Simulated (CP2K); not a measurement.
# [NO3]− (nitrate): levels of theory compared

Wanted: a comparison of 3 runs (AM1, DFTB2, GFN1-xTB) of [NO3]− (nitrate). 

Program for the calculation: CP2K 2026.2.

**What is known from experiment.**

Infrared spectroscopy of nitrate enclosed in a cationic sodium tert-butoxide cage, [Na₁₃(OtBu)₁₂]⁺, gives the antisymmetric stretch at 1401 cm⁻¹ and the out-of-plane bend at 834 cm⁻¹ [2]. With ¹⁵N these bands move down to 1369 and 815 cm⁻¹, which confirms their origin [2]. The shifts of 32 and 19 cm⁻¹ test the calculated motion of nitrogen in each mode.

Infrared spectra of UV-photolysed ices, NH₃/O₂ and a water-poor H₂O/CO₂/NH₃/O₂ mixture, show two strong nitrate bands at 1385 and 1335 cm⁻¹ once heating to 160 K has driven off the ammonia; they almost vanish in water-dominated ices [1]. In the free, trigonal planar ion the antisymmetric stretch is doubly degenerate, so the pair probably reflects a degeneracy lifted by the surroundings. A calculation on the isolated ion gives one frequency here, not two.

Raman spectroscopy of the caged ion places the symmetric stretch at 1076 cm⁻¹, unchanged by ¹⁵N [2], as expected for a mode in which nitrogen stays at rest.

All these are observed fundamentals of an ion in contact with its neighbours. Anharmonicity puts the harmonic frequencies of the stretches higher, by roughly 1 to 3%.

Sources

[1] "Origin of the 6.85 micron band near young stellar objects: The ammonium ion (NH4+) revisited" (2002, arXiv:astro-ph/0212230)
[2] "Endohedral Mixed Aggregates: Sodium Alkoxide Cages with Organic or Inorganic Central Anions and Variable Hull" (2021, doi:10.1002/chem.202100912)

This is context; the session makes no direct comparison.

### 1 The structure to begin with

[NO3]− has 4 atoms, charge -1, and is taken as a singlet. As SMILES, `O=[N+]([O-])[O-]`. The N2–O4 distance was set to 2.244 Å, away from the relaxed value. At this shape a bond of the SMILES string is far longer than usual.

Bond lengths: O1–N2 1.247 Å, N2–O3 1.247 Å. Angles: O1–N2–O3 120.0°. A long bond or contact: N2–O4 2.244 Å.

### 2 A single-point energy at AM1 (run 1)

The input, gas.inp:

```
&GLOBAL
 PROJECT_NAME gas
 RUN_TYPE ENERGY
 PRINT_LEVEL MEDIUM
&END GLOBAL
&FORCE_EVAL
 METHOD Quickstep
 &DFT
  CHARGE -1
  &QS
   METHOD AM1
   EPS_DEFAULT 1.0E-10
   &SE
    &COULOMB
     CUTOFF [angstrom] 50
     RC_RANGE [angstrom] 0
    &END COULOMB
    &EXCHANGE
     CUTOFF [angstrom] 50
     RC_RANGE [angstrom] 0
    &END EXCHANGE
   &END SE
  &END QS
  &POISSON
   PERIODIC NONE
   POISSON_SOLVER ANALYTIC
  &END POISSON
  &SCF
   SCF_GUESS ATOMIC
   EPS_SCF 1.0E-07
   MAX_SCF 50
   &OT
    MINIMIZER DIIS
    PRECONDITIONER FULL_ALL
   &END OT
   &OUTER_SCF
    EPS_SCF 1.0E-07
    MAX_SCF 8
   &END OUTER_SCF
  &END SCF
  &PRINT
   &MOMENTS
    PERIODIC F
    REFERENCE COM
    MAX_MOMENT 1
   &END MOMENTS
   &MO_CUBES
    NLUMO 1
    NHOMO -1
    WRITE_CUBE F
   &END MO_CUBES
   &HIRSHFELD OFF
   &END HIRSHFELD
  &END PRINT
 &END DFT
 &SUBSYS
  &CELL
   ABC 11.9 12.2 12.5
   PERIODIC NONE
  &END CELL
  &COORD
   UNIT bohr
   O      1.7198530     0.0993146     3.2516404
   N      1.1595114    -0.8909775     1.1889476
   O      2.0485141    -2.9949230     0.6123544
   O     -1.4493255     1.1136723    -1.4861184
  &END COORD
  &TOPOLOGY
   &CENTER_COORDINATES
   &END CENTER_COORDINATES
  &END TOPOLOGY
 &END SUBSYS
&END FORCE_EVAL
```

Command:

```
OMP_NUM_THREADS=1 cp2k.psmp -i gas.inp > gas.out 2>&1
```

The program printed:

```text
CP2K| version string:                                       CP2K version 2026.2
[...]
 GLOBAL| Method name                                                        CP2K
[...]
 GLOBAL| Run type                                                         ENERGY
[...]
                             - Atoms:                                          4
[...]
                             - Spherical basis functions:                     16
[...]
 Number of electrons:                                                         24
[...]
     1 OT DIIS     0.15E+00    0.0     0.48200851       -39.6418750460 -3.96E+01
[...]
    26 OT DIIS     0.15E+00    0.0     0.00000006       -42.6880009641 -1.84E-12
  *** SCF run converged in    26 steps ***
  Core-core repulsion energy [eV]:                           1287.80048705651348
  Core Hamiltonian energy [eV]:                             -1968.60647915241998
  Two-electron integral energy [eV]:                         -961.58717641229737
  Electronic energy [eV]:                                   -2449.40006735856878
  Total energy [eV]:                                        -1161.59958030205507
  Atomic reference energy [eV]:                              1163.35461383011057
  Heat of formation [kcal/mol]:                                40.47203782690053
[...]
 SE_DIPOLE| Moment [Debye]          0.77681906      -0.59690336       0.79651681
 SE_DIPOLE| Derivative [a.u.]       0.00000000       0.00000000       0.00000000
 *** WARNING in qs_scf_post_se.F:140 :: Printing of MO cube files not ***
 *** implemented for Semi-Empirical method.                           ***
 ENERGY| Total FORCE_EVAL ( QS ) energy [hartree]            -42.688000964059015
[...]
```

It took 0.62 s on 1 thread of Arm Neoverse V2, shared host.

### 3 The energy at DFTB2 (run 2)

The input, molecule.pdb:

```
HETATM    1 O    MOL A   1       0.910   0.053   1.721  1.00  0.00           O
HETATM    2 N    MOL A   1       0.614  -0.471   0.629  1.00  0.00           N
HETATM    3 O    MOL A   1       1.084  -1.585   0.324  1.00  0.00           O
HETATM    4 O    MOL A   1      -0.767   0.589  -0.786  1.00  0.00           O
END
```

The input, calc.inp:

```
&GLOBAL
 PROJECT_NAME calc
 RUN_TYPE ENERGY
 PRINT_LEVEL MEDIUM
&END

&FORCE_EVAL
 METHOD Quickstep
 &DFT
  CHARGE -1
  &QS
   METHOD DFTB
   EPS_DEFAULT 1.0E-10
   &DFTB
    SELF_CONSISTENT T
    &PARAMETER
     PARAM_FILE_PATH DFTB/scc
     PARAM_FILE_NAME scc_parameter
     UFF_FORCE_FIELD uff_table
    &END
   &END
  &END
  &POISSON
   PERIODIC NONE
   POISSON_SOLVER ANALYTIC
  &END
  &SCF
   SCF_GUESS ATOMIC
   EPS_SCF 1.0E-06
   MAX_SCF 30
   &OT
    MINIMIZER DIIS
    PRECONDITIONER FULL_SINGLE_INVERSE
   &END
   &OUTER_SCF
    EPS_SCF 1.0E-06
    MAX_SCF 8
   &END
  &END
  &PRINT
   &MOMENTS
    PERIODIC F
    REFERENCE COM
    MAX_MOMENT 1
   &END
   &MO_CUBES
    NLUMO 5
    NHOMO -1
    WRITE_CUBE F
   &END
   &HIRSHFELD OFF
   &END
  &END
 &END
 &SUBSYS
  &CELL
   ABC 13.9 14.2 14.5
   PERIODIC NONE
  &END
  &TOPOLOGY
   COORD_FILE_NAME molecule.pdb
   COORD_FILE_FORMAT PDB
   CONN_FILE_FORMAT OFF
   &CENTER_COORDINATES
   &END
  &END
 &END
&END
```

Command:

```
OMP_NUM_THREADS=1 cp2k.psmp calc.inp > calc.out
```

The program printed:

```text
CP2K| version string:                                       CP2K version 2026.2
[...]
 GLOBAL| Method name                                                        CP2K
[...]
 GLOBAL| Run type                                                         ENERGY
[...]
                             - Atoms:                                          4
[...]
                             - Spherical basis functions:                     16
[...]
 Number of electrons:                                                         24
[...]
     1 OT DIIS     0.80E-01    0.0     0.29648866       -10.1460781866 -1.01E+01
[...]
    21 OT DIIS     0.80E-01    0.0     0.00000072       -12.1994264645 -3.80E-11
  *** SCF run converged in    21 steps ***
[...]
 TB_DIPOLE| Moment [Debye]          1.96284771      -1.50457369       2.00979866
 TB_DIPOLE| Derivative [a.u.]       0.00000000       0.00000000       0.00000000
 *** WARNING in qs_scf_post_tb.F:608 :: Printing of MO cube files not ***
 *** implemented for TB methods.                                      ***
 ENERGY| Total FORCE_EVAL ( QS ) energy [hartree]            -12.199426464542730
[...]
```

It took 0.48 s on 1 thread of Arm Neoverse V2, shared host.

### 4 The energy at GFN1-xTB (run 3)

The input, run.inp:

```
&FORCE_EVAL
  METHOD QS
  &DFT
    CHARGE -1
    MULTIPLICITY 1
    ! Quickstep
    &QS
      METHOD XTB
      EPS_DEFAULT 1.0E-10
      &XTB
        GFN_TYPE 1
        CHECK_ATOMIC_CHARGES F
      &END
    &END
    ! no periodic images
    &POISSON
      PERIODIC NONE
      POISSON_SOLVER ANALYTIC
    &END
    &SCF
      SCF_GUESS ATOMIC
      EPS_SCF 1.0E-06
      MAX_SCF 80
      &DIAGONALIZATION
        ALGORITHM STANDARD
      &END
      &MIXING
        METHOD BROYDEN_MIXING
        ALPHA 0.2
        NBUFFER 8
      &END
    &END
    ! extra output
    &PRINT
      &MOMENTS
        PERIODIC F
        REFERENCE COM
        MAX_MOMENT 1
      &END
      &MO ON
        ENERGIES T
        OCCUPATION_NUMBERS T
        NDIGITS 6
        &EACH
          QS_SCF 0
        &END
        ADD_LAST NUMERIC
      &END
      &HIRSHFELD OFF
      &END
    &END
  &END
  ! atoms, cell and kinds
  &SUBSYS
    ! vacuum box
    &CELL
      ABC [angstrom] 13.9 14.2 14.5
      PERIODIC NONE
    &END
    &COORD
      SCALED T
      O    0.55406968   0.53875440   0.58645221
      N    0.53273730   0.50185018   0.51117428
      O    0.56658191   0.42344454   0.49013152
      O    0.43341809   0.57655546   0.41354779
    &END
  &END
&END

&GLOBAL
  PROJECT run
  RUN_TYPE ENERGY
  PRINT_LEVEL MEDIUM
&END
```

Command:

```
OMP_NUM_THREADS=1 cp2k.psmp run.inp > run.out
```

The program printed:

```text
CP2K| version string:                                       CP2K version 2026.2
[...]
 GLOBAL| Method name                                                        CP2K
[...]
 GLOBAL| Run type                                                         ENERGY
[...]
                             - Atoms:                                          4
[...]
                             - Spherical basis functions:                     16
[...]
 Number of electrons:                                                         24
[...]
     1 NoMix/Diag. 0.20E+00    0.0     2.51682868       -16.4289199206 -1.64E+01
[...]
    37 Broy./Diag. 0.20E+00    0.0     0.00000033       -17.2225321636  4.47E-06
  *** SCF run converged in    37 steps ***
[...]
 TB_DIPOLE| Moment [Debye]          1.92517143      -1.47929857       1.97410506
 TB_DIPOLE| Derivative [a.u.]       0.00000000       0.00000000       0.00000000
[...]
 ENERGY| Total FORCE_EVAL ( QS ) energy [hartree]            -17.222532163600746
[...]
```

It took 0.28 s on 1 thread of Arm Neoverse V2, shared host.

### 5 All runs side by side

```
run     level  SCF convergence threshold  iteration cap  energy (Eh)  wall time
  1       AM1                      1e-07             50   -42.688001     0.62 s
  2     DFTB2                      1e-06             30   -12.199426     0.48 s
  3  GFN1-xTB                      1e-06             80   -17.222532     0.28 s
```

### 6 Outcome

| quantity | value |
| --- | --- |
| run 3: total energy | -17.22253 Eh |
| run 3: HOMO energy | -6.18 eV |
| run 3: dispersion energy | -1.72 kJ/mol |

What this shows: Force-field and semi-empirical energies have zeros of their own, so their totals don't compare. All runs together took 1.4 s, the longest 0.62 s.
